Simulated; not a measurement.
# AlBH2 (triplet): one geometry, many settings at distance B1–Al2 = 5.049 Å

Aim: run AlBH2 (triplet) at one geometry under a spread of methods and options, and see what each costs and gives.

The runs use an electronic-structure code, Gaussian basis; the settings change from run to run.

16 further runs of the same task are left out: 10 that didn't finish, 6 set aside as unsound or not needed.

## 1. The system

The geometry derives from a PBE0/def2-TZVP stationary point (not a proven minimum). One bond is set to the value named and the two fragments are kept rigid.

4 atoms, charge 0, spin multiplicity 3.

Atoms are counted from 1 here; the program's logs count them from 0.

Bond lengths: B1–H3 1.183 Å, Al2–H4 1.571 Å.

## 2. HF/6-31G

Input file in.yaml:

```yaml
crystal:
  periodic: [false, false, false]
  atoms:
    - {symbol: B, position_ang: [0.000000, 0.000000, 2.621423]}
    - {symbol: Al, position_ang: [0.000000, 0.000000, -2.427578]}
    - {symbol: H, position_ang: [0.000000, 0.000000, 3.804511]}
    - {symbol: H, position_ang: [0.000000, 0.000000, -3.998356]}
basis:
  gaussian: {orbitals: 6-31G}
magnetization: {spin_polarized: false, initial_magnetization: 2}
hamiltonian: {xc: hf}
output: {orbitals: {seedname: orbitals}}
```

Command:

```console
dft run in.yaml --threads 1 --pin off --events-out ev --progress --plain --max-ram 2393MiB
```

The log of the run:

```text
Functional definition: HF
  name "HF"
  cite "Fock, Z. Phys. 61, 126 (1930) doi:10.1007/BF01340294"
  parent pbe
  exchange = exact_x
  correlation = 0
328 factors; integrals over basis functions are off by at most 2.6e-4 eV
mean field evaluation 1: about -7274.7124 eV, gradient 1.2e1 eV
mean field evaluation 2: about -7274.7304 eV, gradient 1.2e1 eV
mean field evaluation 4: about -7277.5895 eV, gradient 5.5e0 eV
mean field evaluation 8: about -7278.8611 eV, gradient 7.6e-1 eV
mean field evaluation 16: about -7255.8232 eV, gradient 2.7e1 eV
mean field evaluation 32: about -7276.3466 eV, gradient 9.0e0 eV
mean field evaluation 64: about -7278.8393 eV, gradient 7.1e-1 eV
mean field -7279.71689992 eV, -267.5246617026 hartree, gradient 7.8e-6 eV, S^2 2.000000; 1 other end points of the search recorded, 0 dependent functions left out
reference -7279.71689992 eV, -267.5246617026 hartree; 11, 9 occupied and 15, 17 virtual orbitals, 328 factors
Total energy: -7279.71689992 eV, -267.5246617026 hartree
```

Run time: 0.21 s. Hardware: 1 thread of Arm Neoverse V2, shared host.

## 3. CASCI(10,6)/6-31G

Changes to in.yaml since step 2:

```diff
@@ -10,3 +10,2 @@
 magnetization: {spin_polarized: false, initial_magnetization: 2}
-hamiltonian: {xc: hf}
-output: {orbitals: {seedname: orbitals}}
+correlation: {active_space: {window: {electrons: 10, orbitals: 6}, fixed_orbitals: true, states: [{multiplicity: 3, weights: [1, 0.5]}]}}
```

Same command.

The log of the run:

```text
Functional definition: HF
  name "HF"
  cite "Fock, Z. Phys. 61, 126 (1930) doi:10.1007/BF01340294"
  parent pbe
  exchange = exact_x
  correlation = 0
533 factors; integrals over basis functions are off by at most 1.0e-7 eV
mean field evaluation 1: about -7274.7441 eV, gradient 1.2e1 eV
mean field evaluation 2: about -7274.7448 eV, gradient 1.2e1 eV
mean field evaluation 4: about -7277.5700 eV, gradient 5.5e0 eV
mean field evaluation 8: about -7278.8669 eV, gradient 4.4e-1 eV
mean field evaluation 16: about -7278.8389 eV, gradient 7.8e0 eV
mean field evaluation 32: about -7278.4282 eV, gradient 4.0e0 eV
mean field evaluation 64: about -7279.7189 eV, gradient 3.0e-1 eV
mean field -7279.71694709 eV, -267.5246634363 hartree, gradient 2.7e-6 eV, S^2 2.000000; 4 other end points of the search recorded, 0 dependent functions left out
reference -7279.71694709 eV, -267.5246634363 hartree; 11, 9 occupied and 15, 17 virtual orbitals, 533 factors
state -7279.71694709 eV, -267.5246634363 hartree
state -7272.11964421 eV, -267.2454677051 hartree
Total energy: -7277.18451280 eV, -267.4315981926 hartree
```

It took 0.3 s on 1 thread of Arm Neoverse V2, shared host.

From the report: 10 determinants; active occupations (of the averaged states) 2.00, 2.00, 2.00, 1.67, 1.33, 1.00.

## 4. CASCI(8,5)/6-31G

Changes to in.yaml since step 3:

```diff
@@ -10,2 +10,2 @@
 magnetization: {spin_polarized: false, initial_magnetization: 2}
-correlation: {active_space: {window: {electrons: 10, orbitals: 6}, fixed_orbitals: true, states: [{multiplicity: 3, weights: [1, 0.5]}]}}
+correlation: {active_space: {window: {electrons: 8, orbitals: 5}, fixed_orbitals: true}}
```

Launched as before.

The log of the run:

```text
Functional definition: HF
  name "HF"
  cite "Fock, Z. Phys. 61, 126 (1930) doi:10.1007/BF01340294"
  parent pbe
  exchange = exact_x
  correlation = 0
328 factors; integrals over basis functions are off by at most 2.6e-4 eV
mean field evaluation 1: about -7274.7124 eV, gradient 1.2e1 eV
mean field evaluation 2: about -7274.7304 eV, gradient 1.2e1 eV
mean field evaluation 4: about -7277.5895 eV, gradient 5.5e0 eV
mean field evaluation 8: about -7278.8611 eV, gradient 7.6e-1 eV
mean field evaluation 16: about -7278.8737 eV, gradient 8.0e-7 eV
mean field evaluation 32: about -7279.6903 eV, gradient 6.1e-1 eV
mean field evaluation 64: about -7278.8636 eV, gradient 8.1e-1 eV
mean field evaluation 96: about -7274.7297 eV, gradient 1.2e1 eV
mean field -7279.71689992 eV, -267.5246617026 hartree, gradient 1.4e-6 eV, S^2 2.000000; 4 other end points of the search recorded, 0 dependent functions left out
reference -7279.71689992 eV, -267.5246617026 hartree; 11, 9 occupied and 15, 17 virtual orbitals, 328 factors
state -7279.71689992 eV, -267.5246617026 hartree
Total energy: -7279.71689992 eV, -267.5246617026 hartree
```

It took 0.27 s on 1 thread of Arm Neoverse V2, shared host.

From the report: 8 determinants; active occupations 2.00, 2.00, 2.00, 1.00, 1.00. With so small a space the active step adds no correlation: the energy is the mean field's.

## 5. CISD/6-31G

Changes to in.yaml since step 4:

```diff
@@ -10,2 +10,4 @@
 magnetization: {spin_polarized: false, initial_magnetization: 2}
-correlation: {active_space: {window: {electrons: 8, orbitals: 5}, fixed_orbitals: true}}
+correlation: {active_space: {ras: {orbitals: [3, 2, 15], electrons: 8, max_holes: 2, max_particles: 2}, fixed_orbitals: true}}
+accuracy: high
+output: {forces: true}
```

Launched as before.

The log of the run:

```text
Functional definition: HF
  name "HF"
  cite "Fock, Z. Phys. 61, 126 (1930) doi:10.1007/BF01340294"
  parent pbe
  exchange = exact_x
  correlation = 0
544 factors; integrals over basis functions are off by at most 1.8e-8 eV
mean field evaluation 1: about -7274.7442 eV, gradient 1.2e1 eV
mean field evaluation 2: about -7274.7451 eV, gradient 1.2e1 eV
mean field evaluation 4: about -7277.5699 eV, gradient 5.5e0 eV
mean field evaluation 8: about -7278.8668 eV, gradient 4.4e-1 eV
mean field evaluation 16: about -7278.8738 eV, gradient 5.1e-9 eV
mean field evaluation 32: about -7279.7169 eV, gradient 3.4e-5 eV
mean field evaluation 64: about -7278.8738 eV, gradient 1.6e-8 eV
mean field evaluation 96: about -7278.6990 eV, gradient 3.4e0 eV
mean field -7279.71694710 eV, -267.5246634366 hartree, gradient 1.7e-8 eV, S^2 2.000000; 4 other end points of the search recorded, 0 dependent functions left out
reference -7279.71694710 eV, -267.5246634366 hartree; 11, 9 occupied and 15, 17 virtual orbitals, 544 factors
state -7281.72937583 eV, -267.5986188285 hartree
the calculation of the forces begins
Total energy: -7281.72937583 eV, -267.5986188285 hartree
Atom 0 at     0.000000     0.000000     2.621423 Å, force    -0.000000     0.000000    -0.503639 eV/Å
Atom 1 at     0.000000     0.000000    -2.427578 Å, force     0.000000    -0.000000     1.694359 eV/Å
Atom 2 at     0.000000     0.000000     3.804511 Å, force     0.000000    -0.000000     0.504263 eV/Å
Atom 3 at     0.000000     0.000000    -3.998356 Å, force    -0.000000     0.000000    -1.694983 eV/Å
Dipole moment:     0.000000    -0.000000    -0.080168 e Å
```

Run time: 1.1 s. Hardware: 1 thread of Arm Neoverse V2, shared host.

From the report: 6,108 determinants.

## 6. CASCI(2,7)/6-31G

Changes to in.yaml since step 5:

```diff
@@ -10,4 +10,3 @@
 magnetization: {spin_polarized: false, initial_magnetization: 2}
-correlation: {active_space: {ras: {orbitals: [3, 2, 15], electrons: 8, max_holes: 2, max_particles: 2}, fixed_orbitals: true}}
-accuracy: high
+correlation: {active_space: {window: {electrons: 2, orbitals: 7}, fixed_orbitals: true, states: [{multiplicity: 3, weights: [0.5, 0.5]}], root: 1}}
 output: {forces: true}
```

Launched as before.

The log of the run:

```text
Functional definition: HF
  name "HF"
  cite "Fock, Z. Phys. 61, 126 (1930) doi:10.1007/BF01340294"
  parent pbe
  exchange = exact_x
  correlation = 0
533 factors; integrals over basis functions are off by at most 1.0e-7 eV
mean field evaluation 1: about -7274.7441 eV, gradient 1.2e1 eV
mean field evaluation 2: about -7274.7448 eV, gradient 1.2e1 eV
mean field evaluation 4: about -7277.5700 eV, gradient 5.5e0 eV
mean field evaluation 8: about -7278.8669 eV, gradient 4.4e-1 eV
mean field evaluation 16: about -7278.8389 eV, gradient 7.8e0 eV
mean field evaluation 32: about -7278.4282 eV, gradient 4.0e0 eV
mean field evaluation 64: about -7279.7189 eV, gradient 3.0e-1 eV
mean field -7279.71694709 eV, -267.5246634363 hartree, gradient 2.7e-6 eV, S^2 2.000000; 4 other end points of the search recorded, 0 dependent functions left out
reference -7279.71694709 eV, -267.5246634363 hartree; 11, 9 occupied and 15, 17 virtual orbitals, 533 factors
state -7279.71695162 eV, -267.5246636025 hartree
state -7279.15879754 eV, -267.5041518187 hartree
the calculation of the forces begins
Total energy: -7279.15879754 eV, -267.5041518187 hartree
Atom 0 at     0.000000     0.000000     2.621423 Å, force    -0.000000    -0.000000     0.118935 eV/Å
Atom 1 at     0.000000     0.000000    -2.427578 Å, force    -0.000000     0.000000     1.429096 eV/Å
Atom 2 at     0.000000     0.000000     3.804511 Å, force     0.000000     0.000000    -0.105754 eV/Å
Atom 3 at     0.000000     0.000000    -3.998356 Å, force     0.000000     0.000000    -1.442277 eV/Å
Dipole moment:     0.000000    -0.000000    -0.153548 e Å
```

Run time: 0.51 s. Hardware: 1 thread of Arm Neoverse V2, shared host.

From the report: 12 determinants; active occupations (of the averaged states) 1.00, 0.50, 0.50, 0.00, 0.00, 0.00, 0.00.

## 7. NEVPT4(SD)(4,4)/6-31G

Changes to in.yaml since step 6:

```diff
@@ -10,3 +10,2 @@
 magnetization: {spin_polarized: false, initial_magnetization: 2}
-correlation: {active_space: {window: {electrons: 2, orbitals: 7}, fixed_orbitals: true, states: [{multiplicity: 3, weights: [0.5, 0.5]}], root: 1}}
-output: {forces: true}
+correlation: {method: fic_nevpt4_sd, electrons: valence, active_space: {window: {electrons: 4, orbitals: 4}}}
```

Same command.

The log of the run:

```text
Functional definition: HF
  name "HF"
  cite "Fock, Z. Phys. 61, 126 (1930) doi:10.1007/BF01340294"
  parent pbe
  exchange = exact_x
  correlation = 0
328 factors; integrals over basis functions are off by at most 2.6e-4 eV
mean field evaluation 1: about -7274.7124 eV, gradient 1.2e1 eV
mean field evaluation 2: about -7274.7304 eV, gradient 1.2e1 eV
mean field evaluation 4: about -7277.5895 eV, gradient 5.5e0 eV
mean field evaluation 8: about -7278.8611 eV, gradient 7.6e-1 eV
mean field evaluation 16: about -7278.8737 eV, gradient 8.0e-7 eV
mean field evaluation 32: about -7279.6903 eV, gradient 6.1e-1 eV
mean field evaluation 64: about -7278.8636 eV, gradient 8.1e-1 eV
mean field evaluation 96: about -7274.7297 eV, gradient 1.2e1 eV
mean field -7279.71689992 eV, -267.5246617026 hartree, gradient 1.4e-6 eV, S^2 2.000000; 4 other end points of the search recorded, 0 dependent functions left out
reference -7279.71689992 eV, -267.5246617026 hartree; 11, 9 occupied and 15, 17 virtual orbitals, 328 factors
state -7280.14189256 eV, -267.5402798940 hartree
state -7280.14189256 eV, -267.5402798940 hartree; corrected -7281.73447259 eV, -267.5988061306 hartree
state -7280.10094915 eV, -267.5387752516 hartree
state -7280.10094915 eV, -267.5387752516 hartree; corrected -7281.72459738 eV, -267.5984432236 hartree
state -7280.14189256 eV, -267.5402798940 hartree; corrected -7281.73447259 eV, -267.5988061306 hartree
state -7280.03832155 eV, -267.5364737296 hartree
state -7280.03832155 eV, -267.5364737296 hartree; corrected -7281.70517187 eV, -267.5977293492 hartree
state -7280.14189256 eV, -267.5402798940 hartree; corrected -7281.73447259 eV, -267.5988061306 hartree
state -7279.34697738 eV, -267.5110673001 hartree
state -7279.34697738 eV, -267.5110673001 hartree; corrected -7281.13617845 eV, -267.5768192267 hartree
state -7280.14189256 eV, -267.5402798940 hartree; corrected -7281.73447259 eV, -267.5988061306 hartree
2 active orbitals were swapped for others, from the solution at -7280.10094666 eV, -267.5387751601 hartree to that at -7280.14189254 eV, -267.5402798934 hartree; typed "places" are swapped only where nearly empty or full, and so, without "given_window_search", are "orbital_numbers", "shells" and a window whose orbitals a file names under [Active]
Total energy: -7281.73447259 eV, -267.5988061306 hartree
```

Wall time 1.3 s (1 thread of Arm Neoverse V2, shared host).

From the report: 18 determinants; active occupations 1.98, 1.00, 1.00, 0.02.

## 8. CCSDT(Q)/STO-3G

Changes to in.yaml since step 7:

```diff
@@ -8,4 +8,7 @@
 basis:
-  gaussian: {orbitals: 6-31G}
+  gaussian: {orbitals: STO-3G}
 magnetization: {spin_polarized: false, initial_magnetization: 2}
-correlation: {method: fic_nevpt4_sd, electrons: valence, active_space: {window: {electrons: 4, orbitals: 4}}}
+hamiltonian: {xc: {name: r2SCAN}}
+correlation: {method: ccsdt_q, electrons: valence}
+scf: {omitted_lower_state_checks: [cluster_reference]}
+output: {forces: true}
```

Launched as before.

The log of the run:

```text
Functional definition: r2SCAN
  name "r2SCAN"
  cite "Furness, Kaplan, Ning, Perdew & Sun, J. Phys. Chem. Lett. 11, 8208 (2020) doi:10.1021/acs.jpclett.0c02405"
  cite "Furness, Kaplan, Ning, Perdew & Sun, J. Phys. Chem. Lett. 11, 9248 (2020) doi:10.1021/acs.jpclett.0c03077"
  parent r2scan
  parameter k0 = 0.174
  parameter k1 = 0.065
  parameter a1 = 4.9479
  exchange = r2scan_x(k0 = k0, k1 = k1, a1 = a1)
  correlation = r2scan_c
these checks for a lower state are left out or cut short: cluster_reference
225 factors; integrals over basis functions are off by at most 3.8e-8 eV
mean field evaluation 1: about -7198.0527 eV, gradient 1.7e1 eV
mean field evaluation 2: about -7198.0384 eV, gradient 1.7e1 eV
mean field evaluation 4: about -7172.2220 eV, gradient 2.0e1 eV
mean field evaluation 8: about -7206.3286 eV, gradient 8.9e-1 eV
mean field evaluation 16: about -7206.3349 eV, gradient 9.3e-3 eV
mean field evaluation 32: about -7150.7550 eV, gradient 1.6e1 eV
mean field -7206.33722720 eV, -264.8280084687 hartree, gradient 8.8e-6 eV, S^2 2.000000; 1 other end points of the search recorded, 0 dependent functions left out
6 core orbitals not correlated: weight in the atoms' cores, before any rotation towards them, 0.999 or more for the frozen orbitals, at most 0.000 for the correlated occupied ones
reference -7190.46778592 eV, -264.2448172585 hartree; 5, 3 occupied and 5, 7 virtual orbitals, 225 factors
second order -1.07408850 eV of doubles, -0.04547431 eV of singles
cycle   1  -1.50939980 eV  change   -3.9e-1 eV  update   6.4e-2
cycle   2  -1.78154687 eV  change   -2.7e-1 eV  update   2.9e-2
cycle   3  -1.78743746 eV  change   -5.9e-3 eV  update   5.0e-3
cycle   4  -1.79138564 eV  change   -3.9e-3 eV  update   2.0e-3
cycle   5  -1.79075963 eV  change    6.3e-4 eV  update   4.7e-4
cycle   6  -1.79130395 eV  change   -5.4e-4 eV  update   1.4e-4
cycle   7  -1.79125457 eV  change    4.9e-5 eV  update   6.1e-5
cycle   8  -1.79118596 eV  change    6.9e-5 eV  update   3.4e-5
cycle   9  -1.79120035 eV  change   -1.4e-5 eV  update   9.4e-6
cycle  10  -1.79120705 eV  change   -6.7e-6 eV  update   2.5e-6
cycle  11  -1.79120699 eV  change    5.8e-8 eV  update   1.1e-6
cycle  12  -1.79120684 eV  change    1.5e-7 eV  update   4.5e-7
perturbative correction -0.00065989 eV, -0.0000242505 hartree
the calculation of the forces begins
Total energy: -7192.25965265 eV, -264.3106671462 hartree
Atom 0 at     0.000000     0.000000     2.621423 Å, force     0.000000    -0.000000     0.022002 eV/Å
Atom 1 at     0.000000     0.000000    -2.427578 Å, force    -0.000000     0.000000     0.242254 eV/Å
Atom 2 at     0.000000     0.000000     3.804511 Å, force     0.000000    -0.000000    -0.023541 eV/Å
Atom 3 at     0.000000     0.000000    -3.998356 Å, force    -0.000000     0.000000    -0.240715 eV/Å
Dipole moment:    -0.000000     0.000000     0.131503 e Å
Checks for a lower state left out: cluster_reference
```

Wall time 6.5 s (1 thread of Arm Neoverse V2, shared host).

From the report: correlation -1.7919 eV; T1 0.007; largest double amplitude 0.10. The orbitals are Kohn-Sham ones, so correlation energy and T1 don't compare with those on Hartree-Fock orbitals.

## 9. CISD/6-31G

Input file in.yaml:

```yaml
crystal:
  periodic: [false, false, false]
  atoms:
    - {symbol: B, position_ang: [0.000000, 0.000000, 2.621423]}
    - {symbol: Al, position_ang: [0.000000, 0.000000, -2.427578]}
    - {symbol: H, position_ang: [0.000000, 0.000000, 3.804511]}
    - {symbol: H, position_ang: [0.000000, 0.000000, -3.998356]}
basis:
  gaussian: {orbitals: 6-31G}
magnetization: {spin_polarized: false, initial_magnetization: 2}
correlation: {active_space: {ras: {orbitals: [9, 2, 15], electrons: 20, max_holes: 2, max_particles: 2}, fixed_orbitals: true}}
scf: {lower_state_search: full}
output: {forces: true}
```

Launched as before.

The log of the run:

```text
Functional definition: HF
  name "HF"
  cite "Fock, Z. Phys. 61, 126 (1930) doi:10.1007/BF01340294"
  parent pbe
  exchange = exact_x
  correlation = 0
328 factors; integrals over basis functions are off by at most 2.6e-4 eV
mean field evaluation 1: about -7274.7124 eV, gradient 1.2e1 eV
mean field evaluation 2: about -7274.7304 eV, gradient 1.2e1 eV
mean field evaluation 4: about -7277.5895 eV, gradient 5.5e0 eV
mean field evaluation 8: about -7278.8611 eV, gradient 7.6e-1 eV
mean field evaluation 16: about -7278.8737 eV, gradient 8.0e-7 eV
mean field evaluation 32: about -7279.6903 eV, gradient 6.1e-1 eV
mean field evaluation 64: about -7278.8636 eV, gradient 8.1e-1 eV
mean field evaluation 96: about -7274.7297 eV, gradient 1.2e1 eV
mean field evaluation 128: about -7237.7106 eV, gradient 3.5e1 eV
mean field evaluation 160: about -7278.8129 eV, gradient 5.8e-1 eV
mean field evaluation 192: about -7278.8565 eV, gradient 1.0e0 eV
mean field -7279.71689992 eV, -267.5246617026 hartree, gradient 1.4e-6 eV, S^2 2.000000; 9 other end points of the search recorded, 0 dependent functions left out
reference -7279.71689992 eV, -267.5246617026 hartree; 11, 9 occupied and 15, 17 virtual orbitals, 328 factors
state -7281.83291520 eV, -267.6024238301 hartree
the calculation of the forces begins
Total energy: -7281.83291520 eV, -267.6024238301 hartree
Atom 0 at     0.000000     0.000000     2.621423 Å, force     0.000000    -0.000000    -0.498682 eV/Å
Atom 1 at     0.000000     0.000000    -2.427578 Å, force     0.000000    -0.000000     1.695813 eV/Å
Atom 2 at     0.000000     0.000000     3.804511 Å, force     0.000000    -0.000000     0.498263 eV/Å
Atom 3 at     0.000000     0.000000    -3.998356 Å, force    -0.000000     0.000000    -1.695393 eV/Å
Dipole moment:     0.000000    -0.000000    -0.080665 e Å
```

It took 7 s on 1 thread of Arm Neoverse V2, shared host.

From the report: 45,876 determinants.

## 10. The runs in one table

Where basis and cores are those of an earlier FCI/6-31G run (-7281.8667 eV), and the state is the same kind, the miss against it is given.

| level | correlated | functions | energy (eV) | from FCI (meV) | time |
| --- | --- | --- | --- | --- | --- |
| HF/6-31G |  | 26 | -7279.7169 | 2149.8 | 0.21 s |
| CASCI(10,6)/6-31G (mean of several states) |  | 26 | -7277.1845 |  | 0.3 s |
| CASCI(8,5)/6-31G |  | 26 | -7279.7169 | 2149.8 | 0.27 s |
| CISD/6-31G | outside noble gas | 26 | -7281.7294 | 137.3 | 1.1 s |
| CASCI(2,7)/6-31G (excited root 1 of an average) |  | 26 | -7279.1588 |  | 0.51 s |
| NEVPT4(SD)(4,4)/6-31G | valence | 26 | -7281.7345 |  | 1.3 s |
| CCSDT(Q)/STO-3G (on r2SCAN orbitals) | valence | 16 | -7192.2597 |  | 6.5 s |
| CISD/6-31G | all | 26 | -7281.8329 |  | 7 s |

## 11. Summary of results

| quantity | value |
| --- | --- |
| runs | 8 |
| quickest | HF/6-31G, 0.21 s |
| slowest | CISD/6-31G, 7 s |

**Reading.** Total energies in different bases, with other cores or another treatment of relativity can't be set against each other. CISD/6-31G took 33 times as long as HF/6-31G; the jobs differ in more than the method. Hartree-Fock, CASSCF and CASCI lack dynamic correlation by design.
